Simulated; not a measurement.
# AlH2− (singlet): wB97M-V, B2PLYP, RKS PBE0 over a scan of the scale of all distances, 6-31++G**, part 2 of 3

Gaussian basis; 6-31++G**, all electrons in the functionals, frozen cores in the correlation of double hybrids and RPA. Earlier steps stand in the parts before.

## (8) wB97M-V, 1.983

Contents of in.yaml:

```yaml
crystal:
  periodic: [false, false, false]
  atoms:
    - {symbol: Al, position_ang: [0.000000, -0.160719, 0.000000]}
    - {symbol: H, position_ang: [0.000000, 2.151142, -2.444803]}
    - {symbol: H, position_ang: [0.000000, 2.151143, 2.444801]}
basis:
  gaussian: {orbitals: "6-31++G**"}
total_charge: -1
magnetization: {spin_polarized: true, initial_magnetization: 0}
hamiltonian: {xc: {name: wB97M-V}}
output: {forces: true, orbitals: {seedname: orbitals}}
```

The run is started by

```sh
$ dft run in.yaml --threads 1 --pin off --events-out ev --progress --plain --max-ram 2393MiB
```

Log:

```text
Functional definition: wB97M-V
  name "wB97M-V"
  cite "Mardirossian & Head-Gordon, J. Chem. Phys. 144, 214110 (2016) doi:10.1063/1.4952647"
  cite "Becke, J. Chem. Phys. 107, 8554 (1997) doi:10.1063/1.475007"
  cite "Vydrov & Van Voorhis, J. Chem. Phys. 133, 244103 (2010) doi:10.1063/1.3521275"
  # Of w^i u^j: cxij and so on, Table III.
  parameter omega = 0.3/bohr
  parameter cx = 0.15
  parameter cx01 = 1.007
  parameter cx10 = 0.259
  parameter css00 = 0.443
  parameter css04 = -1.437
  parameter css10 = -4.535
  parameter css20 = -3.390
  parameter css43 = 4.278
  parameter cos00 = 1.000
  parameter cos10 = 1.358
  parameter cos20 = 2.924
  parameter cos21 = -8.812
  parameter cos60 = -1.390
  parameter cos61 = 9.142
  parameter b = 6.0
  parameter c = 0.01
  gx(w, u) = 1 - cx + cx01*u + cx10*w
  gss(w, u) = css00 + css04*u^4 + css10*w + css20*w^2 + css43*w^4*u^3
  gos(w, u) = cos00 + cos10*w + (cos20 + cos21*u)*w^2 + (cos60 + cos61*u)*w^6
  exchange = spin_sum(e_x_unif_sr(omega)*gx(b97_w, b97_u_x)) + cx*exact_x_sr(omega) + exact_x_lr(omega)
  correlation = spin_sum(e_c_pw_mod_same_spin*gss(b97_w, b97_u_same))
      + integral(e_c_pw_mod_opposite_spin*gos(b97_w_opposite, b97_u_opposite)) + vv10(b, c)
291 factors; integrals over basis functions are off by at most 5.7e-4 eV
98 factors; integrals over basis functions are off by at most 1.8e-3 eV
mean field evaluation 1: about -6621.3967 eV, gradient 1.1e1 eV
mean field evaluation 2: about -6622.9768 eV, gradient 6.8e0 eV
mean field evaluation 4: about -6623.6397 eV, gradient 1.3e-1 eV
mean field evaluation 8: about -6623.6363 eV, gradient 6.7e-3 eV
mean field evaluation 16: about -6623.6363 eV, gradient 3.3e-5 eV
mean field evaluation 32: about -6622.4343 eV, gradient 4.8e0 eV
mean field -6623.63632077 eV, -243.4141451264 hartree, gradient 4.3e-6 eV, S^2 0.000000; 3 other end points of the search recorded, 0 dependent functions left out
the calculation of the forces begins
reference -6623.63636427 eV, -243.4141467248 hartree; 8, 8 occupied and 27, 27 virtual orbitals, 291 factors
Total energy: -6623.63636427 eV, -243.4141467248 hartree
Atom 0 at     0.000000    -0.160719     0.000000 Å, force    -0.000000     1.474621    -0.000000 eV/Å
Atom 1 at     0.000000     2.151142    -2.444803 Å, force    -0.000000    -0.737310     0.574153 eV/Å
Atom 2 at     0.000000     2.151143     2.444801 Å, force     0.000000    -0.737310    -0.574152 eV/Å
Dipole moment:    -0.000000    -2.656602     0.000001 e Å
```

Wall time 4.9 s (1 thread of Arm Neoverse V1, shared host).

From the report: ⟨S²⟩ of the determinant 0.000 (pure singlet: 0.00).

From 1.000: +363.5 kJ/mol.

## (9) wB97M-V, 2.376

Contents of in.yaml:

```yaml
crystal:
  periodic: [false, false, false]
  atoms:
    - {symbol: Al, position_ang: [0.000000, -0.192571, 0.000000]}
    - {symbol: H, position_ang: [0.000000, 2.577465, -2.929325]}
    - {symbol: H, position_ang: [0.000000, 2.577467, 2.929323]}
basis:
  gaussian: {orbitals: "6-31++G**"}
total_charge: -1
magnetization: {spin_polarized: true, initial_magnetization: 0}
hamiltonian: {xc: {name: wB97M-V}}
output: {forces: true, orbitals: {seedname: orbitals}}
```

The command is unchanged.

Log:

```text
Functional definition: wB97M-V
  name "wB97M-V"
  cite "Mardirossian & Head-Gordon, J. Chem. Phys. 144, 214110 (2016) doi:10.1063/1.4952647"
  cite "Becke, J. Chem. Phys. 107, 8554 (1997) doi:10.1063/1.475007"
  cite "Vydrov & Van Voorhis, J. Chem. Phys. 133, 244103 (2010) doi:10.1063/1.3521275"
  # Of w^i u^j: cxij and so on, Table III.
  parameter omega = 0.3/bohr
  parameter cx = 0.15
  parameter cx01 = 1.007
  parameter cx10 = 0.259
  parameter css00 = 0.443
  parameter css04 = -1.437
  parameter css10 = -4.535
  parameter css20 = -3.390
  parameter css43 = 4.278
  parameter cos00 = 1.000
  parameter cos10 = 1.358
  parameter cos20 = 2.924
  parameter cos21 = -8.812
  parameter cos60 = -1.390
  parameter cos61 = 9.142
  parameter b = 6.0
  parameter c = 0.01
  gx(w, u) = 1 - cx + cx01*u + cx10*w
  gss(w, u) = css00 + css04*u^4 + css10*w + css20*w^2 + css43*w^4*u^3
  gos(w, u) = cos00 + cos10*w + (cos20 + cos21*u)*w^2 + (cos60 + cos61*u)*w^6
  exchange = spin_sum(e_x_unif_sr(omega)*gx(b97_w, b97_u_x)) + cx*exact_x_sr(omega) + exact_x_lr(omega)
  correlation = spin_sum(e_c_pw_mod_same_spin*gss(b97_w, b97_u_same))
      + integral(e_c_pw_mod_opposite_spin*gos(b97_w_opposite, b97_u_opposite)) + vv10(b, c)
291 factors; integrals over basis functions are off by at most 6.1e-4 eV
99 factors; integrals over basis functions are off by at most 2.6e-3 eV
mean field evaluation 1: about -6619.9131 eV, gradient 1.1e1 eV
mean field evaluation 2: about -6618.3236 eV, gradient 1.6e1 eV
mean field evaluation 4: about -6622.5833 eV, gradient 3.0e-1 eV
mean field evaluation 8: about -6622.5823 eV, gradient 2.5e-2 eV
mean field evaluation 16: about -6622.5824 eV, gradient 1.4e-4 eV
mean field evaluation 32: about -6622.6700 eV, gradient 3.2e-4 eV
mean field evaluation 64: about -6622.3890 eV, gradient 2.2e0 eV
mean field -6622.67003487 eV, -243.3786347744 hartree, gradient 3.8e-7 eV, S^2 0.560478; 7 other end points of the search recorded, 0 dependent functions left out
the calculation of the forces begins
reference -6622.67008305 eV, -243.3786365450 hartree; 8, 8 occupied and 27, 27 virtual orbitals, 291 factors
Total energy: -6622.67008305 eV, -243.3786365450 hartree
Atom 0 at     0.000000    -0.192571     0.000000 Å, force    -0.000000     0.832837    -0.000000 eV/Å
Atom 1 at     0.000000     2.577465    -2.929325 Å, force     0.000000    -0.416418     0.315223 eV/Å
Atom 2 at     0.000000     2.577467     2.929323 Å, force     0.000000    -0.416419    -0.315222 eV/Å
Dipole moment:     0.000000    -2.784330     0.000001 e Å
```

Wall time 14 s (1 thread of Arm Neoverse V1, shared host).

From the report: ⟨S²⟩ of the determinant 0.560 (pure singlet: 0.00). The determinant is far from a pure spin state, so its energy mixes those of several spin states (harmless only where they are near-degenerate, as at dissociation).

From 1.000: +456.8 kJ/mol.

## (10) B2PLYP, 0.872

Contents of in.yaml:

```yaml
crystal:
  periodic: [false, false, false]
  atoms:
    - {symbol: Al, position_ang: [0.000000, -0.070674, 0.000000]}
    - {symbol: H, position_ang: [0.000000, 0.945938, -1.075072]}
    - {symbol: H, position_ang: [0.000000, 0.945939, 1.075072]}
basis:
  gaussian: {orbitals: "6-31++G**"}
total_charge: -1
magnetization: {spin_polarized: true, initial_magnetization: 0}
hamiltonian: {xc: {name: B2PLYP}}
correlation: {electrons: outside_noble_gas}
```

Same command.

Log, cut to the lines that bear on the results:

```text
Functional definition: B2PLYP
  name "B2PLYP"
  cite "Grimme, J. Chem. Phys. 124, 034108 (2006) doi:10.1063/1.2148954"
  cite "Becke, Phys. Rev. A 38, 3098 (1988) doi:10.1103/PhysRevA.38.3098"
  cite "Lee, Yang & Parr, Phys. Rev. B 37, 785 (1988) doi:10.1103/PhysRevB.37.785"
[...]
295 factors; integrals over basis functions are off by at most 6.6e-4 eV
[...]
mean field -6623.35883864 eV, -243.4039478462 hartree, gradient 3.4e-6 eV, S^2 0.063279; 4 other end points of the search recorded, 0 dependent functions left out
5 core orbitals not correlated: weight in the atoms' cores, before any rotation towards them, 1.000 or more for the frozen orbitals, at most 0.000 for the correlated occupied ones
reference -6623.35894487 eV, -243.4039517501 hartree; 3, 3 occupied and 27, 27 virtual orbitals, 295 factors
second order -2.44655798 eV of doubles, -0.00000000 eV of singles
Total energy: -6624.01951553 eV, -243.4282272740 hartree
```

It took 2.5 s on 1 thread of Arm Neoverse V1, shared host.

From the report: ⟨S²⟩ of the determinant 0.063 (pure singlet: 0.00).

## (11) B2PLYP, 1.000

Contents of in.yaml:

```yaml
crystal:
  periodic: [false, false, false]
  atoms:
    - {symbol: Al, position_ang: [0.000000, -0.081048, 0.000000]}
    - {symbol: H, position_ang: [0.000000, 1.084792, -1.232881]}
    - {symbol: H, position_ang: [0.000000, 1.084792, 1.232880]}
basis:
  gaussian: {orbitals: "6-31++G**"}
total_charge: -1
magnetization: {spin_polarized: true, initial_magnetization: 0}
hamiltonian: {xc: {name: B2PLYP}}
correlation: {electrons: outside_noble_gas}
```

Launched as before.

Log, cut to the lines that bear on the results:

```text
Functional definition: B2PLYP
  name "B2PLYP"
  cite "Grimme, J. Chem. Phys. 124, 034108 (2006) doi:10.1063/1.2148954"
  cite "Becke, Phys. Rev. A 38, 3098 (1988) doi:10.1103/PhysRevA.38.3098"
  cite "Lee, Yang & Parr, Phys. Rev. B 37, 785 (1988) doi:10.1103/PhysRevB.37.785"
[...]
295 factors; integrals over basis functions are off by at most 7.1e-4 eV
[...]
mean field -6623.88107355 eV, -243.4231396250 hartree, gradient 4.0e-6 eV, S^2 0.000000; 2 other end points of the search recorded, 0 dependent functions left out
5 core orbitals not correlated: weight in the atoms' cores, before any rotation towards them, 1.000 or more for the frozen orbitals, at most 0.000 for the correlated occupied ones
reference -6623.88118570 eV, -243.4231437466 hartree; 3, 3 occupied and 27, 27 virtual orbitals, 295 factors
second order -2.44839245 eV of doubles, -0.00000000 eV of singles
Total energy: -6624.54225166 eV, -243.4474374726 hartree
```

Run time: 1.4 s. Hardware: 1 thread of Arm Neoverse V1, shared host.

From the report: ⟨S²⟩ of the determinant 0.000 (pure singlet: 0.00).

## (12) B2PLYP, 1.120

Contents of in.yaml:

```yaml
crystal:
  periodic: [false, false, false]
  atoms:
    - {symbol: Al, position_ang: [0.000000, -0.090774, 0.000000]}
    - {symbol: H, position_ang: [0.000000, 1.214967, -1.380827]}
    - {symbol: H, position_ang: [0.000000, 1.214968, 1.380826]}
basis:
  gaussian: {orbitals: "6-31++G**"}
total_charge: -1
magnetization: {spin_polarized: true, initial_magnetization: 0}
hamiltonian: {xc: {name: B2PLYP}}
correlation: {electrons: outside_noble_gas}
```

Same command.

Log, cut to the lines that bear on the results:

```text
Functional definition: B2PLYP
  name "B2PLYP"
  cite "Grimme, J. Chem. Phys. 124, 034108 (2006) doi:10.1063/1.2148954"
  cite "Becke, Phys. Rev. A 38, 3098 (1988) doi:10.1103/PhysRevA.38.3098"
  cite "Lee, Yang & Parr, Phys. Rev. B 37, 785 (1988) doi:10.1103/PhysRevB.37.785"
[...]
293 factors; integrals over basis functions are off by at most 1.0e-3 eV
[...]
mean field -6623.62179483 eV, -243.4136113080 hartree, gradient 3.0e-6 eV, S^2 0.000000; 2 other end points of the search recorded, 0 dependent functions left out
5 core orbitals not correlated: weight in the atoms' cores, before any rotation towards them, 1.000 or more for the frozen orbitals, at most 0.000 for the correlated occupied ones
reference -6623.62191284 eV, -243.4136156447 hartree; 3, 3 occupied and 27, 27 virtual orbitals, 293 factors
second order -2.45033071 eV of doubles, -0.00000000 eV of singles
Total energy: -6624.28350213 eV, -243.4379286028 hartree
```

Run time: 1.3 s. Hardware: 1 thread of Arm Neoverse V1, shared host.

From the report: ⟨S²⟩ of the determinant 0.000 (pure singlet: 0.00).

From 1.000: +25.0 kJ/mol.

## (13) B2PLYP, 1.307

Contents of in.yaml:

```yaml
crystal:
  periodic: [false, false, false]
  atoms:
    - {symbol: Al, position_ang: [0.000000, -0.105930, 0.000000]}
    - {symbol: H, position_ang: [0.000000, 1.417823, -1.611375]}
    - {symbol: H, position_ang: [0.000000, 1.417824, 1.611374]}
basis:
  gaussian: {orbitals: "6-31++G**"}
total_charge: -1
magnetization: {spin_polarized: true, initial_magnetization: 0}
hamiltonian: {xc: {name: B2PLYP}}
correlation: {electrons: outside_noble_gas}
```

The command is unchanged.

Log, cut to the lines that bear on the results:

```text
Functional definition: B2PLYP
  name "B2PLYP"
  cite "Grimme, J. Chem. Phys. 124, 034108 (2006) doi:10.1063/1.2148954"
  cite "Becke, Phys. Rev. A 38, 3098 (1988) doi:10.1103/PhysRevA.38.3098"
  cite "Lee, Yang & Parr, Phys. Rev. B 37, 785 (1988) doi:10.1103/PhysRevB.37.785"
[...]
291 factors; integrals over basis functions are off by at most 7.4e-4 eV
[...]
mean field -6622.76329693 eV, -243.3820620921 hartree, gradient 7.2e-7 eV, S^2 0.000000; 2 other end points of the search recorded, 0 dependent functions left out
5 core orbitals not correlated: weight in the atoms' cores, before any rotation towards them, 1.000 or more for the frozen orbitals, at most 0.000 for the correlated occupied ones
reference -6622.76342149 eV, -243.3820666695 hartree; 3, 3 occupied and 27, 27 virtual orbitals, 291 factors
second order -2.49207582 eV of doubles, -0.00000000 eV of singles
Total energy: -6623.43628196 eV, -243.4067938358 hartree
```

Run time: 1 s. Hardware: 1 thread of Arm Neoverse V1, shared host.

From the report: ⟨S²⟩ of the determinant 0.000 (pure singlet: 0.00).

From 1.000: +106.7 kJ/mol.

## (14) B2PLYP, 1.482

Contents of in.yaml:

```yaml
crystal:
  periodic: [false, false, false]
  atoms:
    - {symbol: Al, position_ang: [0.000000, -0.120114, 0.000000]}
    - {symbol: H, position_ang: [0.000000, 1.607661, -1.827129]}
    - {symbol: H, position_ang: [0.000000, 1.607662, 1.827128]}
basis:
  gaussian: {orbitals: "6-31++G**"}
total_charge: -1
hamiltonian: {xc: {name: B2PLYP}}
correlation: {electrons: outside_noble_gas}
```

Same command.

Log, cut to the lines that bear on the results:

```text
Functional definition: B2PLYP
  name "B2PLYP"
  cite "Grimme, J. Chem. Phys. 124, 034108 (2006) doi:10.1063/1.2148954"
  cite "Becke, Phys. Rev. A 38, 3098 (1988) doi:10.1103/PhysRevA.38.3098"
  cite "Lee, Yang & Parr, Phys. Rev. B 37, 785 (1988) doi:10.1103/PhysRevB.37.785"
[...]
291 factors; integrals over basis functions are off by at most 3.1e-4 eV
[...]
mean field -6621.90620445 eV, -243.3505645242 hartree, gradient 2.3e-6 eV, S^2 0.000000; 0 other end points of the search recorded, 0 dependent functions left out
5 core orbitals not correlated: weight in the atoms' cores, before any rotation towards them, 1.000 or more for the frozen orbitals, at most 0.000 for the correlated occupied ones
reference -6621.90633228 eV, -243.3505692219 hartree; 3, 3 occupied and 27, 27 virtual orbitals, 291 factors
second order -2.56198003 eV of doubles, -0.00000000 eV of singles
Total energy: -6622.59806689 eV, -243.3759899998 hartree
```

Wall time 0.63 s (1 thread of Arm Neoverse V1, shared host).

From 1.000: +187.6 kJ/mol.

## (15) B2PLYP, 1.778

Contents of in.yaml:

```yaml
crystal:
  periodic: [false, false, false]
  atoms:
    - {symbol: Al, position_ang: [0.000000, -0.144104, 0.000000]}
    - {symbol: H, position_ang: [0.000000, 1.928760, -2.192062]}
    - {symbol: H, position_ang: [0.000000, 1.928761, 2.192061]}
basis:
  gaussian: {orbitals: "6-31++G**"}
total_charge: -1
magnetization: {spin_polarized: true, initial_magnetization: 0}
hamiltonian: {xc: {name: B2PLYP}}
correlation: {electrons: outside_noble_gas}
```

Same command.

Log, cut to the lines that bear on the results:

```text
Functional definition: B2PLYP
  name "B2PLYP"
  cite "Grimme, J. Chem. Phys. 124, 034108 (2006) doi:10.1063/1.2148954"
  cite "Becke, Phys. Rev. A 38, 3098 (1988) doi:10.1103/PhysRevA.38.3098"
  cite "Lee, Yang & Parr, Phys. Rev. B 37, 785 (1988) doi:10.1103/PhysRevB.37.785"
[...]
291 factors; integrals over basis functions are off by at most 4.9e-4 eV
[...]
mean field -6620.66764311 eV, -243.3050482347 hartree, gradient 5.1e-6 eV, S^2 0.107358; 10 other end points of the search recorded, 0 dependent functions left out
5 core orbitals not correlated: weight in the atoms' cores, before any rotation towards them, 1.000 or more for the frozen orbitals, at most 0.000 for the correlated occupied ones
reference -6620.66777339 eV, -243.3050530224 hartree; 3, 3 occupied and 27, 27 virtual orbitals, 291 factors
second order -2.60355141 eV of doubles, -0.00000000 eV of singles
Total energy: -6621.37073227 eV, -243.3308862848 hartree
```

Wall time 6.5 s (1 thread of Arm Neoverse V1, shared host).

From the report: ⟨S²⟩ of the determinant 0.107 (pure singlet: 0.00).

From 1.000: +306.0 kJ/mol.

[end of part 2 of 3]
